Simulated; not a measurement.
Screening note. A storage capacitor needs a fixed capacitance, and at a given film thickness the permittivity sets the area; how thin a film may be depends on its barriers, which grow with the gap.

The reference row is sapphire. Film 5 nm, capacitance 8 fF, 0.5 V across it, a pillar 20 nm in diameter (0.0628 μm around).

Computed with a plane-wave PAW program. ε₀: PBE, linear response, mean over directions (which differ by under 30 %); gap: HSE06, on its own or a semilocal cell; the largest Born charge: PBE, a third of the trace, mean by element. Cells of the HSE06 gaps: its own cell for CsI, SrCl2, sapphire, CsBr; the r²SCAN cell for CsCl.

Runs started from generated or typed cells of the structure named: CsCl (for some of its values). Spin–orbit coupling is left out unless named; in separate runs it moves the gap by CsI −0.23 eV (r²SCAN), CsCl −0.06 eV (r²SCAN), CsBr −0.17 eV (r²SCAN); it moves the gap of SrCl2 by under 0.05 eV.

| crystal | ε₀ (static) | E_g (eV) | largest Born charge (e) | measured ε₀ |
|---|---|---|---|---|
| CsI (CsCl type) | 9.25 | 4.73 | 1.3 | – |
| SrCl2 (fluorite) | 8.55 | 6.57 | 2.5 | – |
| CsCl (CsCl type) | 10.3 | 6.53 | 1.3 | 7.20 |
| sapphire (α-Al2O3), reference | 11.0 | 8.16 | 3.0 | – |
| CsBr (CsCl type) | 9.63 | 5.50 | 1.3 | 6.50 |

Model: C/A = 8.854 ε₀/t; height = C/(C/A)/perimeter; equivalent oxide thickness = 3.9 t/ε₀; charge = (C/A) × V, with 1 fF·V/μm² = 0.1 μC/cm².

Problem. Work out capacitance, pillar height, EOT and charge for CsBr.

Solution. 
- C/A = 8.854 × 9.63/5 = 17.05 fF/μm²
- pillar height: 8/17.05/0.0628 = 7.5 μm
- EOT: 3.9 × 5/9.63 = 2.02 nm
- charge: 0.1 × 17.05 × 0.5 = 0.85 μC/cm²

Problem. Rank all rows by pillar height, lowest first.

Solution. The same steps for every row:

| crystal | capacitance (fF/μm²) | pillar height (μm) | EOT (nm) | charge (μC/cm²) |
|---|---|---|---|---|
| CsI (CsCl type) | 16.38 | 7.8 | 2.11 | 0.82 |
| SrCl2 (fluorite) | 15.14 | 8.4 | 2.28 | 0.76 |
| CsCl (CsCl type) | 18.24 | 7.0 | 1.89 | 0.91 |
| sapphire (α-Al2O3), reference | 19.48 | 6.5 | 1.77 | 0.97 |
| CsBr (CsCl type) | 17.05 | 7.5 | 2.02 | 0.85 |

By pillar height (lowest first): sapphire (6.5 ± 3.0) ≈ CsCl (7.0 ± 3.2) ≈ CsBr (7.5 ± 3.5) ≈ CsI (7.8 ± 3.6) ≈ SrCl2 (8.4 ± 3.9). The ± follows from allowances picked for this note (ε₀ 46 %, the root-mean-square miss of the measured rows, 6 % for the model), carried to first order and added in quadrature; ≈ joins neighbours closer than their two ± added in quadrature. 0 of the 4 others clearly beat the reference on this figure.

ε₀, computed minus measured: CsCl +43 %, CsBr +48 %.

ε₀ near a polar instability depends steeply on volume, functional and temperature; interfacial dead layers lower it in films, and curvature is ignored. HSE06 gaps come from coarse meshes and special points. Where several phases of a formula are at hand, those over 0.1 eV/atom above the lowest were not drawn (by r²SCAN where it compared them, else by the largest value; a layered or molecular lowest phase counts only with a dispersion term); other phases could lie lower still. Crystals of Pb, Bi, Tl or Hg, those whose gap spin–orbit coupling moves by over 0.3 eV, and those of Te, I or Sb with no such test at hand were not drawn. Rows are perfect crystals in the structures named, stable or not; films, defects and interfaces will differ. The rows are a sample and no shortlist: familiar crystals first, some related and some not, whatever their agreement with measurement; tables with many equal figures were not kept. Limits of the draw: gap over 2.8 eV, ε₀ of 8 to 250, no mode under 5 cm⁻¹; for ε, a gap over 0.5 eV at its level, values under 300, no layered crystals; no unfamiliar magnets, and cubic perovskites only if shown or known to be stable. As a rule kept out of such tables: 4f compounds, open-shell compounds run without a Hubbard term, cells found unstable in the tests at hand, cells close to a higher symmetry, and runs set to a pressure or over 12 % in volume from the crystal's fullest run. A dash marks a value that is not given here.

A measured value of the kinds listed is shown where the reference table holds a checked lead value of that kind for the structure, not marked there as doubtful, approximate or recalled, whatever its agreement with ours; values from the Materials Project, the COD, web pages and sources after 2024 are not used, and direct gaps only where our runs find the gap direct. Measured values: CsCl ε₀ (room temperature), as given in Hong et al. 2013, arXiv:1307.0132. CsBr ε₀ (temperature not stated), as given in Stupka 2014, arXiv:1601.08107. Differences from them hold thermal and zero-point effects unless the basis says static lattice.
